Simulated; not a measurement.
According to the unnamed program at the PBE level (PAW), KCl in the rock salt structure (Fm-3m) relaxes to a = 6.382 Å. K has 6 nearest neighbours from 3.19 Å (octahedral); Cl has 6 nearest neighbours from 3.19 Å (octahedral). Against the elements it lies at -1.97 eV/atom, with no fitted shifts.

The Kohn–Sham gap is 5.05 eV (direct). The valence maximum lies at Γ and the conduction minimum at Γ. The screened hybrid HSE06 puts the gap at 6.35 eV. Electrons at the band edge weigh 0.45 mₑ (isotropic).

An equation-of-state fit gives a bulk modulus of 16.3 GPa. The relaxed-ion elastic constants in GPa are C11 = 36.1, C12 = 6.3, C44 = 6.6. The elastic constants imply a Debye temperature near 228 K. Perturbation theory gives ε∞ = 2.28. Letting the ions move raises it to ε0 = 5.59. Born charges are K +1.13, Cl -1.13 e. The phonon dispersion is stable (no imaginary branch). Without the LO–TO term the highest mode at Γ lies at 125 cm⁻¹. Bader charges are K +0.85, Cl -0.85 e.

Measured, for comparison: gap (eV) 8.50 [temperature not stated; as given in David Koller, Peter Blaha, Fabien Tran, Journal of Physics Condensed Matter (2013), arXiv:1304.4470] against 5.05; HSE06 6.35; a (Å) 6.248 [0 K or low temperature; as given in Klaus Doll, Hermann Stoll, Physical review. B, Condensed matter (1997), arXiv:cond-mat/9707218] against 6.382; B₀ (GPa) 19.7 [0 K or low temperature; 4 K; as given in Klaus Doll, Hermann Stoll, Physical review. B, Condensed matter (1997), arXiv:cond-mat/9707218] against 16.3. The calculation is for a static lattice.

The cell was relaxed with PBE under the symmetry of its start. The references are the lowest solids computed at this level, not always the standard phases (solids in place of the gases).

Potentials: the later of the program's two PAW sets.
